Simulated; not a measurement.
How well does each level of theory give the band gap of MgSiN2 (Pna2₁, No. 33)?

Reference value: 5.6 ± 0.2 eV (measured, room temperature, not corrected to a static lattice, soft X-ray absorption and emission; as tabulated in Fang (2021), arXiv:2108.07545).

```
level (code)                         value (eV)  cell (Å³/atom)
-----------------------------  ----------------  --------------
LDA                    4.13 (indirect)           10.62
PBE                    4.15 (indirect)           10.62
PBE-D3(BJ)                        4.19           10.59
r²SCAN-D4                         4.83           10.52
B3LYP (VWN-RPA form)   6.08 (indirect)           10.62
PBE0                               ___           10.62
r²SCANh                            ___           10.62
Hartree–Fock          13.36 (indirect)           10.62
G0W0@PBEsol                        ___           10.62
```

### Question
Some entries are withheld; supply them.

### Answer

- PBE0, value (eV): 6.25 (indirect)
- r²SCANh, value (eV): 5.49 (indirect)
- G0W0@PBEsol, value (eV): 5.90 (indirect)

Differences against the reference: LDA -1.47 eV, PBE -1.45 eV, PBE-D3(BJ) -1.41 eV, r²SCAN-D4 -0.77 eV, B3LYP (VWN-RPA form) +0.48 eV, PBE0 +0.65 eV, r²SCANh -0.11 eV, Hartree–Fock +7.76 eV, G0W0@PBEsol +0.30 eV.

Once the reference is moved by up to 0.39 eV (a margin picked here for doubts on the reference and the settings, and for temperature and zero-point motion) and values within 0.03 eV count as equal, the nearest can be r²SCANh (-0.11 eV), G0W0@PBEsol (+0.30 eV) or B3LYP (VWN-RPA form) (+0.48 eV). Farthest off among them: Hartree–Fock (+7.76 eV). Within the reference's own bar: r²SCANh.

Density-functional gaps are differences of (generalised) Kohn–Sham levels of a static lattice; semilocal ones lie below quasiparticle gaps as a rule. Measured gaps hold zero-point and thermal shifts unless a correction is named.  PBE-D3(BJ), r²SCAN-D4: the gap is read on the k mesh or supercell of the run alone and can be too large. r²SCAN-D4: a distance lies near a switch of the dispersion term, which can move the cell. Values are at the measured cell; PBE-D3(BJ) at the level's own equilibrium cell; r²SCAN-D4 at the level's own relaxed cell. Cutoffs and k meshes differ between the levels. The program's density-functional and Hartree–Fock values are scalar-relativistic unless marked +SOC, with PAW data made under PBE.

Differences are worked out from the printed values.
